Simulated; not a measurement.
# BH4 (doublet): the correlation ladder at distance B1–H5 = 1.349 Å, cc-pVDZ

How much of the correlation energy of BH4 (doublet) does each wave-function method recover here?

Program: an electronic-structure code, Gaussian basis. Level of theory: cc-pVDZ, core rule «outside noble gas», up to 1 orbitals frozen. These are calculated values, not measurements.

To be run: UHF; CCSD(T) on ROHF; CCSD(T) on UHF; BCCD(T) on ROHF; CISD; CCSDT(Q) on ROHF; CCSDT(Q) on UHF; CISDTQ; CCSDTQ on ROHF; CCSDTQ on UHF; CASSCF and MRCISD+Q, 3 electrons in 3 orbitals; CASSCF and NEVPT2, 3 electrons in 3 orbitals; CASSCF and MRCISD+Q, 7 electrons in 8 orbitals; CASSCF and MRCISD+Q(relaxed), 7 electrons in 8 orbitals; CASSCF and NEVPT2, 7 electrons in 8 orbitals; Full CI.

6 further runs of the same task are left out: 6 for a known fault of the program.

## 1. What is computed

The geometry derives from a PBE0/def2-TZVP stationary point (not a proven minimum). One bond is set to the value named and the two fragments are kept rigid.

5 atoms, charge 0, spin multiplicity 2.

Atoms are counted from 1 here; the program's logs count them from 0.

Bond lengths: B1–H2 1.220 Å, B1–H3 1.220 Å, B1–H4 1.220 Å, B1–H5 1.349 Å. Angles: H2–B1–H3 96.8°, H2–B1–H4 96.8°, H2–B1–H5 139.9°, H3–B1–H4 139.9°, H3–B1–H5 96.8°, H4–B1–H5 96.8°.

In the tables R marks a restricted open-shell determinant and U an unrestricted one; 'pair' is the active space of 3 electrons in 3 orbitals; 'valence' is the active space of 7 electrons in 8 orbitals; energies count from the table's Hartree-Fock row.

## 2. UHF

File in.yaml:

```yaml
crystal:
  periodic: [false, false, false]
  atoms:
    - {symbol: B, position_ang: [-0.003024, 0.005823, 0.005767]}
    - {symbol: H, position_ang: [0.411661, 0.818318, 0.816420]}
    - {symbol: H, position_ang: [-0.427351, -0.801871, 0.816228]}
    - {symbol: H, position_ang: [-0.415836, 0.814469, -0.809676]}
    - {symbol: H, position_ang: [0.463963, -0.893374, -0.884833]}
basis:
  gaussian: {orbitals: cc-pVDZ}
magnetization: {spin_polarized: true, initial_magnetization: 1}
hamiltonian: {xc: hf}
output: {orbitals: {seedname: orbitals}}
```

The run is started by

```bash
$ dft run in.yaml --threads 1 --pin off --events-out ev --progress --plain --max-ram 3840MiB --backend cpu
```

The log of the run:

```text
Functional definition: HF
  name "HF"
  cite "Fock, Z. Phys. 61, 126 (1930) doi:10.1007/BF01340294"
  parent pbe
  exchange = exact_x
  correlation = 0
301 factors; integrals over basis functions are off by at most 9.5e-4 eV
mean field evaluation 1: about -730.5199 eV, gradient 7.7e0 eV
mean field evaluation 2: about -730.5202 eV, gradient 7.7e0 eV
mean field evaluation 4: about -731.0534 eV, gradient 7.3e-1 eV
mean field evaluation 8: about -731.0685 eV, gradient 5.8e-3 eV
mean field -731.06852874 eV, -26.8662728950 hartree, gradient 2.2e-5 eV, S^2 0.772839; 0 other end points of the search recorded, 0 dependent functions left out
reference -731.06852874 eV, -26.8662728950 hartree; 5, 4 occupied and 29, 30 virtual orbitals, 301 factors
Total energy: -731.06852874 eV, -26.8662728950 hartree
```

It took 1.2 s on 1 thread of AMD EPYC 7R13, shared host.

From the report: ⟨S²⟩ of the determinant 0.773 (pure doublet: 0.75).

## 3. CCSD(T) on ROHF

Changes to in.yaml since step 2:

```diff
@@ -10,4 +10,4 @@
   gaussian: {orbitals: cc-pVDZ}
-magnetization: {spin_polarized: true, initial_magnetization: 1}
-hamiltonian: {xc: hf}
-output: {orbitals: {seedname: orbitals}}
+magnetization: {spin_polarized: false, initial_magnetization: 1}
+correlation: {method: ccsd_t, electrons: outside_noble_gas}
+output: {forces: true}
```

The command is unchanged.

The log of the run, cut to the lines that bear on the results:

```text
Functional definition: HF
  name "HF"
  cite "Fock, Z. Phys. 61, 126 (1930) doi:10.1007/BF01340294"
  parent pbe
[...]
301 factors; integrals over basis functions are off by at most 9.5e-4 eV
[...]
mean field -730.90842939 eV, -26.8603893524 hartree, gradient 3.5e-6 eV, S^2 0.750000; 2 other end points of the search recorded, 0 dependent functions left out
[...]
determinant -730.90842939 eV, -26.8603893524 hartree, with singles and doubles -735.02565034 eV, -27.0116944318 hartree
determinant -727.85226328 eV, -26.7480773197 hartree, with singles and doubles -732.16758555 eV, -26.9066624880 hartree
determinant -727.54482742 eV, -26.7367792601 hartree, with singles and doubles -731.84972786 eV, -26.8949814333 hartree
1 core orbitals not correlated: weight in the atoms' cores, before any rotation towards them, 1.000 or more for the frozen orbitals, at most 0.000 for the correlated occupied ones
reference -730.90842939 eV, -26.8603893524 hartree; 4, 3 occupied and 29, 30 virtual orbitals, 301 factors
second order -3.25239096 eV of doubles, -0.07886902 eV of singles
cycle   1  -4.08046967 eV  change   -1.9e-1 eV  update   1.4e-2
[...]
cycle  11  -4.08549412 eV  change    2.6e-7 eV  update   4.6e-7
perturbative correction -0.09041054 eV, -0.0033225259 hartree
[...]
Total energy: -735.08433405 eV, -27.0138510182 hartree
Atom 0 at    -0.003024     0.005823     0.005767 Å, force     0.475770    -1.005045    -0.995764 eV/Å
Atom 1 at     0.411661     0.818318     0.816420 Å, force     0.270022     0.221318     0.221928 eV/Å
Atom 2 at    -0.427351    -0.801871     0.816228 Å, force    -0.116956    -0.331464     0.079181 eV/Å
Atom 3 at    -0.415836     0.814469    -0.809676 Å, force    -0.114038     0.078042    -0.332749 eV/Å
Atom 4 at     0.463963    -0.893374    -0.884833 Å, force    -0.514798     1.037149     1.027403 eV/Å
Dipole moment:     0.005105    -0.003864    -0.003805 e Å
```

It took 1.2 s on 1 thread of AMD EPYC 7R13, shared host.

From the report: correlation -4.1759 eV; T1 0.019; largest double amplitude 0.05.

## 4. CCSD(T) on UHF

Changes to in.yaml since step 3:

```diff
@@ -10,3 +10,3 @@
   gaussian: {orbitals: cc-pVDZ}
-magnetization: {spin_polarized: false, initial_magnetization: 1}
+magnetization: {spin_polarized: true, initial_magnetization: 1}
 correlation: {method: ccsd_t, electrons: outside_noble_gas}
```

Same command.

The log of the run, cut to the lines that bear on the results:

```text
Functional definition: HF
  name "HF"
  cite "Fock, Z. Phys. 61, 126 (1930) doi:10.1007/BF01340294"
  parent pbe
[...]
301 factors; integrals over basis functions are off by at most 9.5e-4 eV
[...]
mean field -731.06852874 eV, -26.8662728950 hartree, gradient 2.5e-6 eV, S^2 0.772840; 2 other end points of the search recorded, 0 dependent functions left out
determinant -731.06852874 eV, -26.8662728950 hartree, with singles and doubles -735.01747608 eV, -27.0113940332 hartree
determinant -728.29663706 eV, -26.7644077549 hartree, with singles and doubles -732.16653695 eV, -26.9066239525 hartree
determinant -727.94180827 eV, -26.7513680371 hartree, with singles and doubles -731.85776425 eV, -26.8952767653 hartree
1 core orbitals not correlated: weight in the atoms' cores, before any rotation towards them, 1.000 or more for the frozen orbitals, at most 0.000 for the correlated occupied ones
reference -731.06852874 eV, -26.8662728950 hartree; 4, 3 occupied and 29, 30 virtual orbitals, 301 factors
second order -3.13307933 eV of doubles, -0.00000000 eV of singles
cycle   1  -3.91813518 eV  change   -1.9e-1 eV  update   1.7e-2
[...]
cycle  11  -3.92698827 eV  change   -3.9e-7 eV  update   7.4e-7
perturbative correction -0.08760661 eV, -0.0032194837 hartree
[...]
Total energy: -735.08312362 eV, -27.0138065357 hartree
Atom 0 at    -0.003024     0.005823     0.005767 Å, force     0.476938    -1.011025    -1.001700 eV/Å
Atom 1 at     0.411661     0.818318     0.816420 Å, force     0.268979     0.221564     0.222165 eV/Å
Atom 2 at    -0.427351    -0.801871     0.816228 Å, force    -0.116091    -0.329464     0.079401 eV/Å
Atom 3 at    -0.415836     0.814469    -0.809676 Å, force    -0.113186     0.078268    -0.330743 eV/Å
Atom 4 at     0.463963    -0.893374    -0.884833 Å, force    -0.516639     1.040657     1.030877 eV/Å
Dipole moment:     0.005075    -0.003679    -0.003622 e Å
```

Run time: 1.2 s. Hardware: 1 thread of AMD EPYC 7R13, shared host.

From the report: ⟨S²⟩ of the determinant 0.773 (pure doublet: 0.75); correlation -4.0146 eV; T1 0.019; largest double amplitude 0.05.

## 5. BCCD(T) on ROHF

Changes to in.yaml since step 4:

```diff
@@ -10,4 +10,3 @@
   gaussian: {orbitals: cc-pVDZ}
-magnetization: {spin_polarized: true, initial_magnetization: 1}
-correlation: {method: ccsd_t, electrons: outside_noble_gas}
-output: {forces: true}
+magnetization: {spin_polarized: false, initial_magnetization: 1}
+correlation: {method: bccd_t, electrons: outside_noble_gas}
```

Same command.

The log of the run, cut to the lines that bear on the results:

```text
Functional definition: HF
  name "HF"
  cite "Fock, Z. Phys. 61, 126 (1930) doi:10.1007/BF01340294"
  parent pbe
[...]
301 factors; integrals over basis functions are off by at most 9.5e-4 eV
[...]
mean field -730.90842939 eV, -26.8603893524 hartree, gradient 3.5e-6 eV, S^2 0.750000; 2 other end points of the search recorded, 0 dependent functions left out
[...]
determinant -730.90842939 eV, -26.8603893524 hartree, with singles and doubles -735.02565034 eV, -27.0116944318 hartree
determinant -727.85226328 eV, -26.7480773197 hartree, with singles and doubles -732.16758555 eV, -26.9066624880 hartree
determinant -727.54482742 eV, -26.7367792601 hartree, with singles and doubles -731.84972786 eV, -26.8949814333 hartree
1 core orbitals not correlated: weight in the atoms' cores, before any rotation towards them, 1.000 or more for the frozen orbitals, at most 0.000 for the correlated occupied ones
reference -730.90842939 eV, -26.8603893524 hartree; 4, 3 occupied and 29, 30 virtual orbitals, 301 factors
second order -3.25239096 eV of doubles, -0.07886902 eV of singles
cycle   1  -4.08296865 eV  change   -1.9e-1 eV  update   1.4e-2
[...]
cycle  10  -4.08461397 eV  change    3.9e-7 eV  update   3.0e-6
perturbative correction -0.09068557 eV, -0.0033326332 hartree
Total energy: -735.08372893 eV, -27.0138287805 hartree
```

It took 1.1 s on 1 thread of AMD EPYC 7R13, shared host.

From the report: correlation -4.1753 eV; largest double amplitude 0.05.

## 6. CISD

Changes to in.yaml since step 5:

```diff
@@ -11,2 +11,2 @@
 magnetization: {spin_polarized: false, initial_magnetization: 1}
-correlation: {method: bccd_t, electrons: outside_noble_gas}
+correlation: {active_space: {ras: {orbitals: [3, 1, 29], electrons: 7, max_holes: 2, max_particles: 2}, fixed_orbitals: true}}
```

The command is unchanged.

The log of the run:

```text
Functional definition: HF
  name "HF"
  cite "Fock, Z. Phys. 61, 126 (1930) doi:10.1007/BF01340294"
  parent pbe
  exchange = exact_x
  correlation = 0
301 factors; integrals over basis functions are off by at most 9.5e-4 eV
mean field evaluation 1: about -730.4920 eV, gradient 9.9e0 eV
mean field evaluation 2: about -730.4922 eV, gradient 9.9e0 eV
mean field evaluation 4: about -730.9072 eV, gradient 3.1e-1 eV
mean field evaluation 8: about -730.9084 eV, gradient 3.1e-6 eV
mean field -730.90842939 eV, -26.8603893524 hartree, gradient 3.5e-6 eV, S^2 0.750000; 0 other end points of the search recorded, 0 dependent functions left out
reference -730.90842939 eV, -26.8603893524 hartree; 5, 4 occupied and 29, 30 virtual orbitals, 301 factors
state -734.83012843 eV, -27.0045091341 hartree
Total energy: -734.83012843 eV, -27.0045091341 hartree
```

Run time: 0.49 s. Hardware: 1 thread of AMD EPYC 7R13, shared host.

From the report: 10,342 determinants.

## 7. CCSDT(Q) on ROHF

Changes to in.yaml since step 6:

```diff
@@ -11,2 +11,2 @@
 magnetization: {spin_polarized: false, initial_magnetization: 1}
-correlation: {active_space: {ras: {orbitals: [3, 1, 29], electrons: 7, max_holes: 2, max_particles: 2}, fixed_orbitals: true}}
+correlation: {method: ccsdt_q, electrons: outside_noble_gas}
```

Launched as before.

The log of the run, cut to the lines that bear on the results:

```text
Functional definition: HF
  name "HF"
  cite "Fock, Z. Phys. 61, 126 (1930) doi:10.1007/BF01340294"
  parent pbe
[...]
639 factors; integrals over basis functions are off by at most 1.9e-7 eV
[...]
mean field -730.90843879 eV, -26.8603896979 hartree, gradient 3.4e-6 eV, S^2 0.750000; 2 other end points of the search recorded, 0 dependent functions left out
[...]
determinant -730.90843879 eV, -26.8603896979 hartree, with singles and doubles -735.02565932 eV, -27.0116947616 hartree
determinant -727.85227186 eV, -26.7480776349 hartree, with singles and doubles -732.16758126 eV, -26.9066623305 hartree
determinant -727.54483665 eV, -26.7367795994 hartree, with singles and doubles -731.84972351 eV, -26.8949812735 hartree
1 core orbitals not correlated: weight in the atoms' cores, before any rotation towards them, 1.000 or more for the frozen orbitals, at most 0.000 for the correlated occupied ones
reference -730.90843879 eV, -26.8603896979 hartree; 4, 3 occupied and 29, 30 virtual orbitals, 639 factors
second order -3.25240603 eV of doubles, -0.07886921 eV of singles
cycle   1  -3.89063409 eV  change   -5.6e-1 eV  update   5.7e-2
[...]
cycle  14  -4.19533442 eV  change    3.9e-7 eV  update   5.2e-7
perturbative correction -0.00310824 eV, -0.0001142259 hartree
Total energy: -735.10688145 eV, -27.0146796199 hartree
```

Run time: 8 s. Hardware: 1 thread of AMD EPYC 7R13, shared host.

From the report: correlation -4.1984 eV; T1 0.019; largest double amplitude 0.06.

## 8. CCSDT(Q) on UHF

Changes to in.yaml since step 7:

```diff
@@ -10,3 +10,3 @@
   gaussian: {orbitals: cc-pVDZ}
-magnetization: {spin_polarized: false, initial_magnetization: 1}
+magnetization: {spin_polarized: true, initial_magnetization: 1}
 correlation: {method: ccsdt_q, electrons: outside_noble_gas}
```

The command is unchanged.

The log of the run, cut to the lines that bear on the results:

```text
Functional definition: HF
  name "HF"
  cite "Fock, Z. Phys. 61, 126 (1930) doi:10.1007/BF01340294"
  parent pbe
[...]
639 factors; integrals over basis functions are off by at most 1.9e-7 eV
[...]
mean field -731.06853847 eV, -26.8662732528 hartree, gradient 2.5e-6 eV, S^2 0.772840; 2 other end points of the search recorded, 0 dependent functions left out
determinant -731.06853847 eV, -26.8662732528 hartree, with singles and doubles -735.01748411 eV, -27.0113943283 hartree
determinant -728.29664645 eV, -26.7644081000 hartree, with singles and doubles -732.16652636 eV, -26.9066235635 hartree
determinant -727.94181820 eV, -26.7513684023 hartree, with singles and doubles -731.85775991 eV, -26.8952766056 hartree
1 core orbitals not correlated: weight in the atoms' cores, before any rotation towards them, 1.000 or more for the frozen orbitals, at most 0.000 for the correlated occupied ones
reference -731.06853847 eV, -26.8662732528 hartree; 4, 3 occupied and 29, 30 virtual orbitals, 639 factors
second order -3.13309355 eV of doubles, -0.00000000 eV of singles
cycle   1  -3.69282751 eV  change   -5.6e-1 eV  update   6.0e-2
[...]
cycle  14  -4.03526871 eV  change    2.6e-7 eV  update   8.5e-7
perturbative correction -0.00312531 eV, -0.0001148531 hartree
Total energy: -735.10693249 eV, -27.0146814958 hartree
```

Run time: 6.5 s. Hardware: 1 thread of AMD EPYC 7R13, shared host.

From the report: ⟨S²⟩ of the determinant 0.773 (pure doublet: 0.75); correlation -4.0384 eV; T1 0.020; largest double amplitude 0.06.

## 9. CISDTQ

Changes to in.yaml since step 8:

```diff
@@ -10,3 +10,3 @@
   gaussian: {orbitals: cc-pVDZ}
-magnetization: {spin_polarized: true, initial_magnetization: 1}
-correlation: {method: ccsdt_q, electrons: outside_noble_gas}
+magnetization: {spin_polarized: false, initial_magnetization: 1}
+correlation: {active_space: {ras: {orbitals: [3, 1, 29], electrons: 7, max_holes: 4, max_particles: 4}, fixed_orbitals: true}}
```

The run is started by

```bash
$ dft run in.yaml --threads 2 --pin off --events-out ev --progress --plain --max-ram 34560MiB --backend cuda --devices 0, --max-vram 37GiB
```

The log of the run:

```text
Functional definition: HF
  name "HF"
  cite "Fock, Z. Phys. 61, 126 (1930) doi:10.1007/BF01340294"
  parent pbe
  exchange = exact_x
  correlation = 0
301 factors; integrals over basis functions are off by at most 9.5e-4 eV
mean field evaluation 1: about -730.4920 eV, gradient 9.9e0 eV
mean field evaluation 2: about -730.4922 eV, gradient 9.9e0 eV
mean field evaluation 4: about -730.9073 eV, gradient 3.1e-1 eV
mean field evaluation 8: about -730.9084 eV, gradient 3.1e-6 eV
mean field -730.90842939 eV, -26.8603893524 hartree, gradient 3.5e-6 eV, S^2 0.750000; 0 other end points of the search recorded, 0 dependent functions left out
reference -730.90842939 eV, -26.8603893524 hartree; 5, 4 occupied and 29, 30 virtual orbitals, 301 factors
state -735.10146093 eV, -27.0144804196 hartree
Total energy: -735.10146093 eV, -27.0144804196 hartree
```

Wall time 3.6 s (1 × H100 (card shared with other runs) with 2 threads of AMD EPYC 7R13, shared host); peak host memory 0.88 GiB.

From the report: 3,455,607 determinants.

## 10. CCSDTQ on ROHF

Changes to in.yaml since step 9:

```diff
@@ -11,2 +11,2 @@
 magnetization: {spin_polarized: false, initial_magnetization: 1}
-correlation: {active_space: {ras: {orbitals: [3, 1, 29], electrons: 7, max_holes: 4, max_particles: 4}, fixed_orbitals: true}}
+correlation: {method: ccsdtq, electrons: outside_noble_gas}
```

The command is unchanged.

The log of the run, cut to the lines that bear on the results:

```text
Functional definition: HF
  name "HF"
  cite "Fock, Z. Phys. 61, 126 (1930) doi:10.1007/BF01340294"
  parent pbe
[...]
639 factors; integrals over basis functions are off by at most 1.9e-7 eV
[...]
mean field -730.90843879 eV, -26.8603896979 hartree, gradient 3.5e-6 eV, S^2 0.750000; 2 other end points of the search recorded, 0 dependent functions left out
[...]
determinant -730.90843879 eV, -26.8603896979 hartree, with singles and doubles -735.02565819 eV, -27.0116947203 hartree
determinant -727.85227186 eV, -26.7480776349 hartree, with singles and doubles -732.16758080 eV, -26.9066623135 hartree
determinant -727.54483665 eV, -26.7367795994 hartree, with singles and doubles -731.84972259 eV, -26.8949812398 hartree
1 core orbitals not correlated: weight in the atoms' cores, before any rotation towards them, 1.000 or more for the frozen orbitals, at most 0.000 for the correlated occupied ones
reference -730.90843879 eV, -26.8603896979 hartree; 4, 3 occupied and 29, 30 virtual orbitals, 639 factors
second order -3.25240603 eV of doubles, -0.07886921 eV of singles
cycle   1  -3.89063566 eV  change   -5.6e-1 eV  update   5.7e-2
[...]
cycle  15  -4.19893206 eV  change    2.4e-7 eV  update   3.6e-7
Total energy: -735.10737084 eV, -27.0146976049 hartree
```

Wall time 9 s (1 × H100 (card shared with other runs) with 2 threads of AMD EPYC 7R13, shared host); peak host memory 0.85 GiB.

From the report: correlation -4.1989 eV; T1 0.018; largest double amplitude 0.06.

## 11. CCSDTQ on UHF

Changes to in.yaml since step 10:

```diff
@@ -10,3 +10,3 @@
   gaussian: {orbitals: cc-pVDZ}
-magnetization: {spin_polarized: false, initial_magnetization: 1}
+magnetization: {spin_polarized: true, initial_magnetization: 1}
 correlation: {method: ccsdtq, electrons: outside_noble_gas}
```

The command is unchanged.

The log of the run, cut to the lines that bear on the results:

```text
Functional definition: HF
  name "HF"
  cite "Fock, Z. Phys. 61, 126 (1930) doi:10.1007/BF01340294"
  parent pbe
[...]
639 factors; integrals over basis functions are off by at most 1.9e-7 eV
[...]
mean field -731.06853847 eV, -26.8662732528 hartree, gradient 2.5e-6 eV, S^2 0.772840; 2 other end points of the search recorded, 0 dependent functions left out
determinant -731.06853847 eV, -26.8662732528 hartree, with singles and doubles -735.01748397 eV, -27.0113943231 hartree
determinant -728.29664645 eV, -26.7644081000 hartree, with singles and doubles -732.16652502 eV, -26.9066235144 hartree
determinant -727.94181820 eV, -26.7513684023 hartree, with singles and doubles -731.85775875 eV, -26.8952765632 hartree
1 core orbitals not correlated: weight in the atoms' cores, before any rotation towards them, 1.000 or more for the frozen orbitals, at most 0.000 for the correlated occupied ones
reference -731.06853847 eV, -26.8662732528 hartree; 4, 3 occupied and 29, 30 virtual orbitals, 639 factors
second order -3.13309355 eV of doubles, -0.00000000 eV of singles
cycle   1  -3.69282896 eV  change   -5.6e-1 eV  update   6.0e-2
[...]
cycle  15  -4.03892288 eV  change   -4.7e-8 eV  update   5.6e-7
Total energy: -735.10746135 eV, -27.0147009309 hartree
```

Wall time 9 s (1 × H100 (card shared with other runs) with 2 threads of AMD EPYC 7R13, shared host); peak host memory 0.85 GiB.

From the report: ⟨S²⟩ of the determinant 0.773 (pure doublet: 0.75); correlation -4.0389 eV; T1 0.020; largest double amplitude 0.06.

## 12. CASSCF and MRCISD+Q, 3 electrons in 3 orbitals

Changes to in.yaml since step 11:

```diff
@@ -10,3 +10,3 @@
   gaussian: {orbitals: cc-pVDZ}
-magnetization: {spin_polarized: true, initial_magnetization: 1}
-correlation: {method: ccsdtq, electrons: outside_noble_gas}
+magnetization: {spin_polarized: false, initial_magnetization: 1}
+correlation: {method: fic_mrcisd_q, electrons: outside_noble_gas, active_space: {window: {electrons: 3, orbitals: 3}}}
```

The run is started by

```bash
$ dft run in.yaml --threads 1 --pin off --events-out ev --progress --plain --max-ram 3840MiB --backend cpu
```

The log of the run, cut to the lines that bear on the results:

```text
Functional definition: HF
  name "HF"
  cite "Fock, Z. Phys. 61, 126 (1930) doi:10.1007/BF01340294"
  parent pbe
[...]
301 factors; integrals over basis functions are off by at most 9.5e-4 eV
[...]
mean field -730.90842939 eV, -26.8603893524 hartree, gradient 3.5e-6 eV, S^2 0.750000; 0 other end points of the search recorded, 0 dependent functions left out
reference -730.90842939 eV, -26.8603893524 hartree; 5, 4 occupied and 29, 30 virtual orbitals, 301 factors
state -731.35757930 eV, -26.8768953073 hartree
contracted CI cycle   1: correlation 0.00000000 eV, 0.0000000000 hartree, residual 1.48e1 eV
contracted CI cycle   2: correlation -3.41462432 eV, -0.1254851291 hartree, residual 2.36e0 eV
contracted CI cycle   3: correlation -3.51213839 eV, -0.1290687050 hartree, residual 6.45e-1 eV
contracted CI cycle   4: correlation -3.51988891 eV, -0.1293535315 hartree, residual 2.05e-1 eV
contracted CI cycle   5: correlation -3.52065338 eV, -0.1293816252 hartree, residual 7.34e-2 eV
contracted CI cycle   6: correlation -3.52075728 eV, -0.1293854437 hartree, residual 2.78e-2 eV
contracted CI cycle   7: correlation -3.52077319 eV, -0.1293860283 hartree, residual 1.02e-2 eV
contracted CI cycle   8: correlation -3.52077529 eV, -0.1293861053 hartree, residual 3.56e-3 eV
contracted CI cycle   9: correlation -3.52077553 eV, -0.1293861144 hartree, residual 1.20e-3 eV
state -731.35757930 eV, -26.8768953073 hartree; corrected -735.11992237 eV, -27.0151588649 hartree
Total energy: -735.11992237 eV, -27.0151588649 hartree
```

Wall time 0.52 s (1 thread of AMD EPYC 7R13, shared host).

From the report: 9 determinants; active occupations 1.97, 1.00, 0.02.

[end of part 1 of 2]
